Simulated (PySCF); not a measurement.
# Nitric acid (HNO3): NMR shifts, electronic excitations and K edges in gas and solvents

Aim: compute the NMR shifts, electronic excitations and K edges of Nitric acid (HNO3) (`O=[N+]([O-])O`), and see what a dielectric continuum does where one was used.

Programs: PySCF 2.14.0, with density-fitted response routines of our own. Each step states its level of theory. These are calculated values for one molecule, in the gas phase or a continuum, unless marked as measured. Atoms are numbered from 0 throughout.

**The experiment to reproduce.**

From NIST CCCBDB Release 22 (SRD 101), experimental dipoles, for the gas: dipole moment 2.17 D.

The results are compared with them further down.

## Step 1: Starting geometry

5 atoms, charge 0, multiplicity 1; geometry from: GFN2-xTB. The atoms were then displaced at random by about 0.01 Å, so the start is not that level's minimum.

Bonds of the start (Å): O0–N1 1.17, N1–O2 1.18, N1–O3 1.42, O3–H4 0.94.

## Step 2: Geometry optimisation at PBE0-D3(BJ)/def2-SVP

What the job is given:

```
{"job": {"xc": "PBE0", "basis": "def2-SVP", "d3": "d3bj", "grid": 1, "shake": 0.01, "kind": "geom"}, "charge": 0, "multiplicity": 1}
O     -0.371390     0.911030    -0.795390
N     -0.450030    -0.043960    -0.131090
O     -1.359110    -0.773610     0.071960
O      0.772350    -0.378050     0.514100
H      1.441750     0.250610     0.302530
```

Launch:

```bash
> OMP_NUM_THREADS=1 python probes_run.py task.json out
```

This one command runs all jobs of the session in turn.

Output:

```text
step   0  E = -280.38281543  max force = 0.045143
step   1  E = -280.38616873  max force = 0.017781
step   2  E = -280.38614865  max force = 0.031018
step   3  E = -280.38798716  max force = 0.011314
step   4  E = -280.38760091  max force = 0.015349
step   5  E = -280.38867105  max force = 0.002165
step   6  E = -280.38871091  max force = 0.001070
step   7  E = -280.38871233  max force = 0.000346
step   8  E = -280.38871276  max force = 0.000265
optimisation converged
```

Run time: 6.7 s. Hardware: 1 thread of Arm Neoverse V2, shared host; peak memory 0.29 GiB.

Along the way: (the energy doesn't fall at every step)

| step | energy from step 0 (eV) | largest force component (eV/Å) |
| --- | --- | --- |
| 0 | 0.0000 | 2.3213 |
| 1 | -0.0912 | 0.9143 |
| 2 | -0.0907 | 1.5950 |
| 3 | -0.1407 | 0.5818 |
| 4 | -0.1302 | 0.7893 |
| 5 | -0.1593 | 0.1113 |
| 6 | -0.1604 | 0.0550 |
| 7 | -0.1605 | 0.0178 |
| 8 | -0.1605 | 0.0136 |

Close pairs (by a distance rule), those that changed most:

| bond | before (Å) | after (Å) | change (Å) |
| --- | --- | --- | --- |
| N1–O3 | 1.422 | 1.377 | -0.045 |
| O0–N1 | 1.166 | 1.200 | +0.034 |
| O3–H4 | 0.942 | 0.972 | +0.030 |
| N1–O2 | 1.183 | 1.186 | +0.003 |

The end geometry stands in the next job.

| at the end point | value |
| --- | --- |
| point group (found at 0.08 Å tolerance) | Cs |
| rotational constants (GHz, main isotopes) | 13.311, 12.474, 6.439 |
| dipole moment (D) | 2.47 |

## Step 3: NMR shieldings: PBE0/pcSseg-1 in benzene

What the job is given:

```
{"job": {"kind": "nmr", "xc": "PBE0", "basis": "pcSseg-1", "solvent": "benzene", "pop": true}, "charge": 0, "multiplicity": 1}
O      0.005063     0.754955    -1.033541
N     -0.097889    -0.236582    -0.365050
O     -0.380909    -1.344342    -0.681655
O      0.147807    -0.076995     0.980722
H      0.357793     0.868388     1.064662
```

With the program's defaults for keys left out, this is: GIAO PBE0/pcSseg-1 NMR shielding, non-relativistic, IEF-PCM benzene.

Output:

```text
coarse grid: 4944 points
cycle   1  E = -280.2474740365  dE =  1.168e+00  |g| = 1.276e+00  |ddm| = 2.181e+00
cycle   2  E = -279.7094202150  dE =  5.381e-01  |g| = 2.289e+00  |ddm| = 1.544e+00
cycle   3  E = -280.5244330456  dE = -8.150e-01  |g| = 1.600e-01  |ddm| = 1.008e+00
cycle   4  E = -280.5246228994  dE = -1.899e-04  |g| = 1.532e-01  |ddm| = 1.603e-01
cycle   5  E = -280.5285959668  dE = -3.973e-03  |g| = 3.016e-02  |ddm| = 9.337e-02
cycle   6  E = -280.5287343142  dE = -1.383e-04  |g| = 1.295e-02  |ddm| = 2.272e-02
cycle   7  E = -280.5287639031  dE = -2.959e-05  |g| = 2.085e-03  |ddm| = 7.961e-03
cycle   8  E = -280.5287646851  dE = -7.820e-07  |g| = 2.414e-04  |ddm| = 1.354e-03
final grid: 49992 points
cycle   9  E = -280.5809549043  dE = -2.151e-06  |g| = 1.198e-02  |ddm| = 1.190e-02
cycle  10  E = -280.5809147344  dE =  4.017e-05  |g| = 1.985e-02  |ddm| = 1.345e-02
cycle  11  E = -280.5809767035  dE = -6.197e-05  |g| = 1.407e-03  |ddm| = 8.746e-03
cycle  12  E = -280.5809770308  dE = -3.273e-07  |g| = 3.718e-04  |ddm| = 8.887e-04
cycle  13  E = -280.5809770536  dE = -2.276e-08  |g| = 8.016e-05  |ddm| = 2.436e-04
cycle  14  E = -280.5809770547  dE = -1.127e-09  |g| = 3.138e-05  |ddm| = 6.255e-05
cycle  15  E = -280.5809770549  dE = -1.678e-10  |g| = 1.002e-05  |ddm| = 2.180e-05
converged SCF energy = -280.5809770549

GIAO shielding tensors (ppm)
atom      isotropic    diamagn.    paramagn.     s11        s22        s33       span
  0 O     -166.492     398.871    -565.363   -311.851   -268.112     80.488    392.339
  1 N      -91.554     301.566    -393.120   -256.068    -12.659     -5.935    250.134
  2 O     -160.993     396.000    -556.993   -358.638   -280.053    155.712    514.350
  3 O      -38.710     390.436    -429.146   -306.593    -92.227    282.692    589.285
  4 H       21.781      29.546      -7.765     17.392     21.833     26.119      8.726
```

Wall time 2.3 s (1 thread of Arm Neoverse V2, shared host); peak memory 0.36 GiB.

The references, computed at this level on geometries of the same kind, shield at (ppm): 1H TMS 31.25, 15N NH3 267.0, 17O H2O 338.8. Their shielding less the atom's gives the shift. The references are single molecules in the same continuum, so shifts against H2O, NH3, PH3, H3PO4 or CFCl3 are not on the usual liquid scales and can be off by tens of ppm. Atoms listed in one row are averaged.

| atoms | environment | σ (ppm) | δ (ppm) |
| --- | --- | --- | --- |
| H4 | hydrogen on a N–OH oxygen | 21.78 | 9.47 |
| O0, O2 | oxygen bonded to N | -163.7 | 502.5 |
| O3 | N–OH oxygen | -38.7 | 377.5 |
| N1 | nitro nitrogen | -91.6 | 358.6 |

The run also stored atomic charges by several schemes (e):

| atoms | Mulliken | IAO | Hirshfeld | ESP fit |
| --- | --- | --- | --- | --- |
| O0, O2 | -0.31 | -0.36 | -0.19 | -0.40 |
| N1 | 0.58 | 0.74 | 0.31 | 0.85 |
| O3 | -0.24 | -0.41 | -0.13 | -0.49 |

Mayer bond orders: O0–N1 1.63, N1–O2 1.69, N1–O3 0.98.

## Step 4: NMR shieldings: PBE0/pcSseg-1 in methanol

What the job is given:

```
{"job": {"kind": "nmr", "xc": "PBE0", "basis": "pcSseg-1", "solvent": "methanol", "pop": false}, "charge": 0, "multiplicity": 1}
O      0.005063     0.754955    -1.033541
N     -0.097889    -0.236582    -0.365050
O     -0.380909    -1.344342    -0.681655
O      0.147807    -0.076995     0.980722
H      0.357793     0.868388     1.064662
```

With the program's defaults for keys left out, this is: GIAO PBE0/pcSseg-1 NMR shielding, non-relativistic, IEF-PCM methanol.

Output:

```text
coarse grid: 4944 points
cycle   1  E = -280.2594017490  dE =  1.157e+00  |g| = 1.261e+00  |ddm| = 2.181e+00
cycle   2  E = -279.7532185808  dE =  5.062e-01  |g| = 2.236e+00  |ddm| = 1.477e+00
cycle   3  E = -280.5314662816  dE = -7.782e-01  |g| = 1.300e-01  |ddm| = 9.533e-01
cycle   4  E = -280.5317818137  dE = -3.155e-04  |g| = 1.200e-01  |ddm| = 1.227e-01
cycle   5  E = -280.5341982819  dE = -2.416e-03  |g| = 1.810e-02  |ddm| = 6.928e-02
cycle   6  E = -280.5342502850  dE = -5.200e-05  |g| = 7.133e-03  |ddm| = 1.317e-02
cycle   7  E = -280.5342581745  dE = -7.889e-06  |g| = 2.563e-03  |ddm| = 4.987e-03
final grid: 49992 points
cycle   8  E = -280.5864198769  dE =  2.968e-06  |g| = 1.396e-02  |ddm| = 1.334e-02
cycle   9  E = -280.5863549642  dE =  6.491e-05  |g| = 2.422e-02  |ddm| = 1.732e-02
cycle  10  E = -280.5864495321  dE = -9.457e-05  |g| = 2.552e-03  |ddm| = 1.186e-02
cycle  11  E = -280.5864505818  dE = -1.050e-06  |g| = 7.293e-04  |ddm| = 1.655e-03
cycle  12  E = -280.5864506761  dE = -9.434e-08  |g| = 1.003e-04  |ddm| = 4.258e-04
cycle  13  E = -280.5864506771  dE = -9.520e-10  |g| = 6.945e-05  |ddm| = 8.683e-05
cycle  14  E = -280.5864506779  dE = -8.650e-10  |g| = 6.345e-06  |ddm| = 4.030e-05
converged SCF energy = -280.5864506779

GIAO shielding tensors (ppm)
atom      isotropic    diamagn.    paramagn.     s11        s22        s33       span
  0 O     -166.573     399.197    -565.770   -317.391   -268.513     86.185    403.576
  1 N      -94.589     301.217    -395.807   -254.022    -25.905     -3.841    250.181
  2 O     -149.781     396.726    -546.507   -334.587   -272.211    157.455    492.042
  3 O      -42.853     390.628    -433.481   -320.686    -88.106    280.233    600.920
  4 H       21.070      29.056      -7.986     16.698     21.043     25.471      8.774
```

It took 1.6 s on 1 thread of Arm Neoverse V2, shared host; peak memory 0.36 GiB.

Key values: δ O0 501.2, O3 385.8, N1 363.1, H4 10.17 ppm (means over like atoms).

## Step 5: Excited states and response: CAM-B3LYP/def2-SVPD

What the job is given:

```
{"job": {"kind": "uv", "xc": "CAM-B3LYP", "basis": "def2-SVPD", "dynamic": true, "nstates": 6, "ntriplets": 0}, "charge": 0, "multiplicity": 1}
O      0.005063     0.754955    -1.033541
N     -0.097889    -0.236582    -0.365050
O     -0.380909    -1.344342    -0.681655
O      0.147807    -0.076995     0.980722
H      0.357793     0.868388     1.064662
```

With the program's defaults for keys left out, this is: TDDFT CAM-B3LYP/def2-SVPD, vertical, gas phase, core orbitals frozen in the response.

Output:

```text
coarse grid: 4944 points
cycle   1  E = -280.2260187547  dE =  1.178e+00  |g| = 1.333e+00  |ddm| = 2.619e+00
cycle   2  E = -279.8576352242  dE =  3.684e-01  |g| = 2.072e+00  |ddm| = 2.393e+00
cycle   3  E = -280.5462146072  dE = -6.886e-01  |g| = 1.315e-01  |ddm| = 1.510e+00
cycle   4  E = -280.5468621279  dE = -6.475e-04  |g| = 1.176e-01  |ddm| = 1.547e-01
cycle   5  E = -280.5493020698  dE = -2.440e-03  |g| = 1.920e-02  |ddm| = 8.723e-02
cycle   6  E = -280.5493532854  dE = -5.122e-05  |g| = 1.088e-02  |ddm| = 1.984e-02
cycle   7  E = -280.5493763147  dE = -2.303e-05  |g| = 1.768e-03  |ddm| = 8.023e-03
cycle   8  E = -280.5493774775  dE = -1.163e-06  |g| = 5.923e-04  |ddm| = 3.137e-03
final grid: 49992 points
cycle   9  E = -280.6072222913  dE = -1.100e-05  |g| = 2.747e-03  |ddm| = 2.151e-02
cycle  10  E = -280.6072206962  dE =  1.595e-06  |g| = 4.289e-03  |ddm| = 4.870e-03
cycle  11  E = -280.6072237398  dE = -3.044e-06  |g| = 1.536e-04  |ddm| = 2.838e-03
cycle  12  E = -280.6072237449  dE = -5.025e-09  |g| = 1.822e-04  |ddm| = 2.884e-04
cycle  13  E = -280.6072237512  dE = -6.369e-09  |g| = 3.387e-05  |ddm| = 1.384e-04
cycle  14  E = -280.6072237515  dE = -2.727e-10  |g| = 2.567e-05  |ddm| = 5.149e-05
converged SCF energy = -280.6072237515

Static polarisability (au): isotropic 25.118, principal 16.225 27.325 31.804

Singlet excitations
state   eV       nm        f      main configurations
  1   4.8979    253.1   0.00001   H->L 0.99
  2   5.9935    206.9   0.00020   H-2->L 0.99
  3   7.4726    165.9   0.16442   H-1->L 0.78, H-3->L 0.09
  4   7.6942    161.1   0.07439   H-3->L 0.83, H-1->L 0.10
  5   8.6133    143.9   0.01858   H->L+1 0.84
  6   9.0421    137.1   0.00015   H-1->L+1 0.85
```

It took 3.9 s on 1 thread of Arm Neoverse V2, shared host; peak memory 0.42 GiB.

Frontier orbitals and where they lie:

| orbital | eV | atoms |
| --- | --- | --- |
| HOMO−3 | -12.76 | O3 72 %, N1 9 %, O2 8 % |
| HOMO−2 | -12.25 | O2 40 %, O0 29 %, O3 20 % |
| HOMO−1 | -11.71 | O0 45 %, O2 41 %, N1 14 % |
| HOMO | -11.24 | O0 47 %, O2 40 %, O3 8 % |
| LUMO | -1.08 | N1 38 %, O2 28 %, O0 26 % |
| LUMO+1 | 0.70 | O3 44 %, H4 26 %, O0 15 % |
| LUMO+2 | 2.53 | O3 30 %, O0 28 %, O2 24 % |

With each of the 6 states as a Gaussian band of 0.4 eV half-width at 1/e, the curve within the window shown has maxima at 165 nm (ε 9,100), 145 nm (ε 770) L/(mol cm). Beyond the last state computed it falls off for lack of states. The curve at chosen wavelengths:

(nm, ε (L/mol/cm)): (133, 31), (139, 395), (145, 773), (152, 1258), (158, 5142), (164, 8999), (170, 6761), (176, 2486), (183, 366), (189, 43), (195, 7), (201, 7), (207, 8), (214, 6), (220, 4), (226, 2), (232, 1), (238, 0), (245, 0), (251, 0), (257, 0), (263, 0), (269, 0), (276, 0), (282, 0), (288, 0)

Ground-state properties from the same run:

| property | computed | measured |
| --- | --- | --- |
| dipole moment (D) | 2.47 | 2.17 |
| polarisability (Å³) | 3.72 | – |
| HOMO–LUMO gap (eV) | 10.15 | – |
| −ε(HOMO) (eV) | 11.24 | – |
| C6 with itself (au) | 313 | – |

Measured: gas; NIST CCCBDB Release 22 (SRD 101), experimental dipoles.

[end of part 1 of 2]
